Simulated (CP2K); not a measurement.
**C5H6 (2-methyl-1-buten-3-yne): PBE0/TZV2P-MOLOPT-PBE0-GTH (core potential)**

What is the energy change on altering one bond length of C5H6 (2-methyl-1-buten-3-yne) at PBE0/TZV2P-MOLOPT-PBE0-GTH (core potential)? 

Program for the calculation: CP2K 2026.2.

**What was measured.**

From NIST CCCBDB, for the gas: dipole moment 0.51 D.

How close the calculation comes is told below.

### Step 1. The system as given

The species is C5H6 (11 atoms), meant as a singlet with charge 0. SMILES: `C#CC(=C)C`. The coordinates come from a PBE0-D4/def2-TZVP relaxation.

Bond lengths: C1–C2 1.203 Å, C2–C3 1.426 Å, C3–C4 1.335 Å, C3–C5 1.500 Å, C1–H6 1.064 Å, C4–H7 1.084 Å, C4–H8 1.082 Å, C5–H9 1.093 Å, C5–H10 1.093 Å, C5–H11 1.090 Å. Some angles: C1–C2–C3 177.6°, C2–C3–C4 120.8°, C2–C3–C5 116.1°, C4–C3–C5 123.1°, C2–C1–H6 179.2°, C3–C4–H7 120.7°, C3–C4–H8 121.4°, C3–C5–H9 110.6°, C3–C5–H10 110.6°, C3–C5–H11 110.8°.

### Step 2. A single-point energy at PBE0/TZV2P-MOLOPT-PBE0-GTH (core potential)

Input file mol.inp:

```
&GLOBAL
    PROJECT_NAME mol
    RUN_TYPE ENERGY
    PRINT_LEVEL MEDIUM
&END GLOBAL

&FORCE_EVAL
    METHOD Quickstep
    &DFT
        BASIS_SET_FILE_NAME BASIS_MOLOPT_UZH
        BASIS_SET_FILE_NAME BASIS_ADMM_UZH
        POTENTIAL_FILE_NAME POTENTIAL_UZH
        CHARGE 0
        MULTIPLICITY 1
        &QS
            METHOD GPW
            EPS_DEFAULT 1.0E-10
        &END QS
        &MGRID
            CUTOFF 400
            REL_CUTOFF 50
            NGRIDS 4
        &END MGRID
        &POISSON
            PERIODIC NONE
            POISSON_SOLVER MULTIPOLE
        &END POISSON
        &SCF
            SCF_GUESS ATOMIC
            EPS_SCF 1.0E-06
            MAX_SCF 100
            ADDED_MOS 10
            &DIAGONALIZATION
                ALGORITHM STANDARD
            &END DIAGONALIZATION
            &MIXING
                METHOD DIRECT_P_MIXING
                ALPHA 0.4
            &END MIXING
        &END SCF
        &XC
            &XC_FUNCTIONAL
                &PBE
                    SCALE_X 0.75
                    SCALE_C 1.0
                &END PBE
            &END XC_FUNCTIONAL
            &HF
                FRACTION 0.25
                &SCREENING
                    EPS_SCHWARZ 1.0E-09
                    SCREEN_ON_INITIAL_P F
                &END SCREENING
                &INTERACTION_POTENTIAL
                    POTENTIAL_TYPE COULOMB
                &END INTERACTION_POTENTIAL
                &MEMORY
                    MAX_MEMORY 1050
                &END MEMORY
            &END HF
        &END XC
        &AUXILIARY_DENSITY_MATRIX_METHOD
            ADMM_TYPE ADMMS
            EXCH_CORRECTION_FUNC PBEX
        &END AUXILIARY_DENSITY_MATRIX_METHOD
        &PRINT
            &MOMENTS
                PERIODIC F
                REFERENCE COM
                MAX_MOMENT 1
            &END MOMENTS
            &MO ON
                ENERGIES T
                OCCUPATION_NUMBERS T
                NDIGITS 6
                &EACH
                    QS_SCF 0
                &END EACH
                ADD_LAST NUMERIC
            &END MO
            &HIRSHFELD OFF
            &END HIRSHFELD
        &END PRINT
    &END DFT
    &SUBSYS
        &CELL
            ABC [angstrom] 10.7 11.7 9.5
            PERIODIC NONE
        &END CELL
        &COORD
            C     -1.345100     1.765600     1.023600
            C     -0.786700     0.836000     0.502900
            C     -0.073000    -0.237900    -0.105500
            C     -0.718400    -1.309500    -0.570900
            C      1.416500    -0.080200    -0.182900
            H     -1.852900     2.580700     1.482100
            H     -0.174900    -2.125300    -1.033200
            H     -1.795300    -1.393800    -0.500600
            H      1.842600     0.040200     0.816500
            H      1.678700     0.815000    -0.752400
            H      1.874100    -0.947800    -0.659100
        &END COORD
        &TOPOLOGY
            &CENTER_COORDINATES
            &END CENTER_COORDINATES
        &END TOPOLOGY
        &KIND C
            BASIS_SET ORB TZV2P-MOLOPT-PBE0-GTH-q4
            BASIS_SET AUX_FIT admm-tzp-q4
            POTENTIAL GTH-PBE0-q4
        &END KIND
        &KIND H
            BASIS_SET ORB TZV2P-MOLOPT-PBE0-GTH-q1
            BASIS_SET AUX_FIT admm-tzp-q1
            POTENTIAL GTH-PBE0-q1
        &END KIND
    &END SUBSYS
&END FORCE_EVAL
```

On the command line:

```console
OMP_NUM_THREADS=1 cp2k.psmp mol.inp > mol.out
```

The program printed, cut to the lines that bear on the results:

```text
CP2K| version string:                                       CP2K version 2026.2
[...]
 GLOBAL| Method name                                                        CP2K
[...]
 GLOBAL| Run type                                                         ENERGY
[...]
 DFT| Spin restricted Kohn-Sham (RKS) calculation                            RKS
 DFT| Multiplicity                                                             1
[...]
 DFT| Charge                                                                   0
[...]
 FUNCTIONAL| PBE:
 QS| Method:                                                                 GPW
[...]
 QS| Density cutoff [a.u.]:                                                200.0
[...]
 QS| Relative density cutoff [a.u.]:                                        25.0
[...]
                             - Atoms:                                         11
[...]
                             - Spherical basis functions:                    229
[...]
 Number of electrons:                                                         26
[...]
     1 P_Mix/Diag. 0.40E+00    4.6     2.40154489       -28.6232532518 -2.86E+01
[...]
    17 DIIS/Diag.  0.63E-06    2.9     0.00000043       -31.9259178268 -5.40E-13
  *** SCF run converged in    17 steps ***
[...]
  Overlap energy of the core charge distribution:               0.00001984848692
  Self energy of the core charge distribution:                -74.78745816008541
  Core Hamiltonian energy:                                     23.62410496483452
  Hartree energy:                                              29.99630464975135
  Exchange-correlation energy:                                 -8.29882182136384
  Hartree-Fock Exchange energy:                                -2.46006730846933
  Total energy:                                               -31.92591782684580
[...]
                     Mulliken Population Analysis
 #  Atom  Element  Kind  Atomic population                           Net charge
       1     C        1          4.121182                             -0.121182
       2     C        1          3.999857                              0.000143
       3     C        1          4.050834                             -0.050834
       4     C        1          4.106435                             -0.106435
       5     C        1          4.148697                             -0.148697
       6     H        2          0.904404                              0.095596
       7     H        2          0.935663                              0.064337
       8     H        2          0.925392                              0.074608
       9     H        2          0.933021                              0.066979
      10     H        2          0.933066                              0.066934
      11     H        2          0.941450                              0.058550
 # Total charge                             26.000000                  0.000000
[...]
  Dipole moment [Debye]
    X=  0.5240876E+00 Y= -0.2088511E+00 Z= -0.1609337E+00  Total=      0.5866739
 ENERGY| Total FORCE_EVAL ( QS ) energy [hartree]            -31.925917826845804
[...]
```

Run time: 54 s. Hardware: 1 thread of Arm Neoverse V2, shared host; peak memory 1.2 GiB.

### Step 3. The distorted shape

Input file run.inp:

```
&GLOBAL
  PROJECT_NAME run
  RUN_TYPE ENERGY
  PRINT_LEVEL MEDIUM
&END GLOBAL

&FORCE_EVAL
  METHOD QUICKSTEP
  &DFT
    BASIS_SET_FILE_NAME BASIS_MOLOPT_UZH
    BASIS_SET_FILE_NAME BASIS_ADMM_UZH
    POTENTIAL_FILE_NAME POTENTIAL_UZH
    &QS
      METHOD GPW
      EPS_DEFAULT 1.0E-10
    &END QS
    ! real-space grids
    &MGRID
      CUTOFF 400
      REL_CUTOFF 50
      NGRIDS 4
    &END MGRID
    ! cluster boundary conditions
    &POISSON
      PERIODIC NONE
      POISSON_SOLVER MULTIPOLE
    &END POISSON
    &SCF
      SCF_GUESS ATOMIC
      EPS_SCF 1.0E-06
      MAX_SCF 100
      ADDED_MOS 3
      &DIAGONALIZATION
        ALGORITHM STANDARD
      &END DIAGONALIZATION
      &MIXING
        METHOD DIRECT_P_MIXING
        ALPHA 0.4
      &END MIXING
    &END SCF
    &XC
      &XC_FUNCTIONAL
        &PBE
          SCALE_X 0.75
          SCALE_C 1.0
        &END PBE
      &END XC_FUNCTIONAL
      ! exact exchange
      &HF
        FRACTION 0.25
        &SCREENING
          EPS_SCHWARZ 1.0E-09
        &END SCREENING
        &MEMORY
          MAX_MEMORY 1050
        &END MEMORY
      &END HF
    &END XC
    &AUXILIARY_DENSITY_MATRIX_METHOD
      ADMM_TYPE ADMMS
      EXCH_CORRECTION_FUNC PBEX
    &END AUXILIARY_DENSITY_MATRIX_METHOD
    ! extra output
    &PRINT
      &MOMENTS
        PERIODIC F
        REFERENCE COM
        MAX_MOMENT 1
      &END MOMENTS
      &MO ON
        ENERGIES T
        OCCUPATION_NUMBERS T
        NDIGITS 6
        &EACH
          QS_SCF 0
        &END EACH
        ADD_LAST NUMERIC
      &END MO
      &HIRSHFELD OFF
      &END HIRSHFELD
    &END PRINT
  &END DFT
  &SUBSYS
    ! vacuum box
    &CELL
      ABC 11.1 12.2 9.8
      PERIODIC NONE
    &END CELL
    &COORD
      C     -1.701933     2.302525     1.327786
      C     -1.143533     1.372925     0.807086
      C     -0.073000    -0.237900    -0.105500
      C     -0.718400    -1.309500    -0.570900
      C      1.416500    -0.080200    -0.182900
      H     -2.209733     3.117625     1.786286
      H     -0.174900    -2.125300    -1.033200
      H     -1.795300    -1.393800    -0.500600
      H      1.842600     0.040200     0.816500
      H      1.678700     0.815000    -0.752400
      H      1.874100    -0.947800    -0.659100
    &END COORD
    &TOPOLOGY
      &CENTER_COORDINATES
      &END CENTER_COORDINATES
    &END TOPOLOGY
    &KIND C
      BASIS_SET ORB TZV2P-MOLOPT-PBE0-GTH-q4
      BASIS_SET AUX_FIT admm-tzp-q4
      POTENTIAL GTH-PBE0-q4
    &END KIND
    &KIND H
      BASIS_SET ORB TZV2P-MOLOPT-PBE0-GTH-q1
      BASIS_SET AUX_FIT admm-tzp-q1
      POTENTIAL GTH-PBE0-q1
    &END KIND
  &END SUBSYS
&END FORCE_EVAL
```

On the command line:

```console
OMP_NUM_THREADS=1 cp2k.psmp -i run.inp > run.out 2>&1
```

The program printed, cut to the lines that bear on the results:

```text
CP2K| version string:                                       CP2K version 2026.2
[...]
 GLOBAL| Method name                                                        CP2K
[...]
 GLOBAL| Run type                                                         ENERGY
[...]
 DFT| Spin restricted Kohn-Sham (RKS) calculation                            RKS
 DFT| Multiplicity                                                             1
[...]
 DFT| Charge                                                                   0
[...]
 FUNCTIONAL| PBE:
 QS| Method:                                                                 GPW
[...]
 QS| Density cutoff [a.u.]:                                                200.0
[...]
 QS| Relative density cutoff [a.u.]:                                        25.0
[...]
                             - Atoms:                                         11
[...]
                             - Spherical basis functions:                    229
[...]
 Number of electrons:                                                         26
[...]
     1 P_Mix/Diag. 0.40E+00    4.4     1.61145712       -28.9763751352 -2.90E+01
[...]
    18 DIIS/Diag.  0.84E-06    3.3     0.00000067       -31.8088391288 -9.34E-13
  *** SCF run converged in    18 steps ***
[...]
  Overlap energy of the core charge distribution:               0.00001972183247
  Self energy of the core charge distribution:                -74.78745816008541
  Core Hamiltonian energy:                                     23.07398198089233
  Hartree energy:                                              30.45845005690156
  Exchange-correlation energy:                                 -8.14722068114326
  Hartree-Fock Exchange energy:                                -2.40661204720243
  Total energy:                                               -31.80883912880473
[...]
  Dipole moment [Debye]
    X=  0.1468226E+01 Y= -0.1518153E+01 Z= -0.9135743E+00  Total=      2.3011072
 ENERGY| Total FORCE_EVAL ( QS ) energy [hartree]            -31.808839128804731
[...]
```

It took 59 s on 1 thread of Arm Neoverse V2, shared host; peak memory 1.2 GiB.

### Step 4. Results

Level: PBE0/TZV2P-MOLOPT-PBE0-GTH (core potential).

```
                                                         quantity         value
                                        first shape: total energy  -31.92592 Eh
                                       first shape: dipole moment        0.59 D
                                         first shape: HOMO energy      -6.98 eV
                                         first shape: LUMO energy      -0.74 eV
                                       first shape: HOMO–LUMO gap       6.25 eV
                                    distorted shape: total energy  -31.80884 Eh
                                   distorted shape: dipole moment        2.30 D
                                     distorted shape: HOMO energy      -7.63 eV
                                     distorted shape: LUMO energy      -1.50 eV
                                   distorted shape: HOMO–LUMO gap       6.13 eV
energy change with the C2–C3 bond stretched from 1.426 to 2.139 Å      3.186 eV
```

What this shows: With the C2–C3 bond stretched from 1.426 to 2.139 Å the energy rises by 3.19 eV (307 kJ/mol). Experiment gives 0.51 D for the dipole moment (NIST CCCBDB), so the computed value is 0.08 D (15 %) too high.
